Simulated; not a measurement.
With r²SCAN+D4 (plane waves, PAW), Os in the hcp (Mg type) structure (P6_3/mmc) relaxes to a = 2.733 Å, c = 4.312 Å. Os has 12 nearest neighbours from 2.67 Å (anticuboctahedral).

Electronic character: metallic (no gap).

An equation-of-state fit gives a bulk modulus of 434 GPa. The relaxed-ion elastic constants in GPa are C11 = 796, C12 = 241, C13 = 236, C33 = 896, C44 = 278. The elastic constants imply a Debye temperature near 486 K.

Measured, for comparison: V (Å³/atom) 13.85 [static lattice; 0 K; as given in K. Lejaeghere, V. Van Speybroeck, G. Van Oost et al., Critical reviews in solid state and materials sciences (2013), arXiv:1204.2733] against 13.95; B₀ (GPa) 425 [static lattice; 0 K; as given in Vázquez-Parga, Fernández-Martínez, Viñes, J. Chem. Theory Comput. (2023), doi:10.1021/acs.jctc.3c00612] against 434; C11 (GPa) 763 [0 K or low temperature; 0 K; as given in Zhong-Li Liu, Ya-Dong Wei, Xiao-Dong Xu et al., Computational Materials Science (2023), arXiv:2002.00005] against 796. The calculation is for a static lattice.

The r²SCAN+D4 relaxation kept the symmetry of its start. The run is not spin-polarised. The pairwise dispersion correction was not fitted to metals. As this level gives no gap, shear constants depend on the k-mesh and smearing (Fermi–Dirac, 0.1 eV here). Axis ratios of metals converge slowly with the k-mesh, so a and c are less sure than the volume. Spin–orbit coupling is left out wherever it is not named.

Potentials: the later of the program's two PAW sets.
